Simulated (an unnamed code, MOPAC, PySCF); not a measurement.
## Band gap of cubic BN: levels of theory against measurement

Reference value: 6.2 eV (measured, 300 K, no zero-point or thermal correction; as tabulated in arXiv:1206.3780).

| level (code) | value (eV) | cell (Å³/atom) |
|---|---|---|
| PM3 semi-empirical Hartree-Fock (MOPAC) | 10.27 | 6.84 |
| LDA (unnamed code) | [?] | 5.91 |
| PBE (unnamed code) | 4.47 (indirect) | 5.91 |
| PBE-D3(BJ) (unnamed code) | 4.48 (indirect) | 5.86 |
| r²SCAN-D4 (unnamed code) | [?] | 5.85 |
| PBE0 (unnamed code) | 6.55 (indirect) | 5.91 |
| PBE0-D3(BJ) (unnamed code) | [?] | 5.73 |
| Hartree–Fock (unnamed code) | 13.72 (indirect) | 5.91 |
| G0W0@Hartree–Fock (PySCF) | 8.42 ± 0.09 | 5.91 |

Some entries are withheld; supply them.


- LDA (unnamed code), value (eV): 4.36 (indirect)
- r²SCAN-D4 (unnamed code), value (eV): 5.01 (indirect)
- PBE0-D3(BJ) (unnamed code), value (eV): 6.59 (indirect)

Differences against the reference: PM3 semi-empirical Hartree-Fock (MOPAC) +4.07 eV, LDA -1.84 eV, PBE -1.73 eV, PBE-D3(BJ) -1.72 eV, r²SCAN-D4 -1.19 eV, PBE0 +0.35 eV, PBE0-D3(BJ) +0.39 eV, Hartree–Fock +7.52 eV, G0W0@Hartree–Fock +2.22 eV.

Leaving aside PM3 semi-empirical Hartree-Fock (MOPAC) (doubt noted below): Once the reference is moved by up to 0.43 eV (a margin picked here for doubts on the reference and the settings, and for temperature and zero-point motion) and values within 0.03 eV count as equal, the nearest can be PBE0 (+0.35 eV), PBE0-D3(BJ) (+0.39 eV) or r²SCAN-D4 (-1.19 eV). Farthest off among them: Hartree–Fock (+7.52 eV).

Density-functional gaps are differences of (generalised) Kohn–Sham levels of a static lattice; semilocal ones lie below quasiparticle gaps as a rule. Measured gaps hold zero-point and thermal shifts unless a correction is named.  A ± on a computed value is a rough bar: the spread of its extrapolation, a floor set from checks against published values, or a statistical error. PM3 semi-empirical Hartree-Fock (MOPAC): the gap is read on the k mesh or supercell of the run alone and can be too large. PM3 semi-empirical Hartree-Fock (MOPAC): the method was fitted mainly to molecules. PM3 semi-empirical Hartree-Fock (MOPAC): gaps of these semi-empirical methods are Hartree–Fock-like level differences, and their formation enthalpies are fitted 298 K values. Values are at the measured cell; PM3 semi-empirical Hartree-Fock (MOPAC) at the level's own equilibrium cell; PBE-D3(BJ) at the level's own equilibrium cell; r²SCAN-D4 at the level's own equilibrium cell; PBE0-D3(BJ) at the level's own equilibrium cell. Cutoffs and k meshes differ between the levels. The unnamed code's density-functional and Hartree–Fock values are scalar-relativistic unless marked +SOC, with PAW data made under PBE.

Differences are worked out from the printed values.
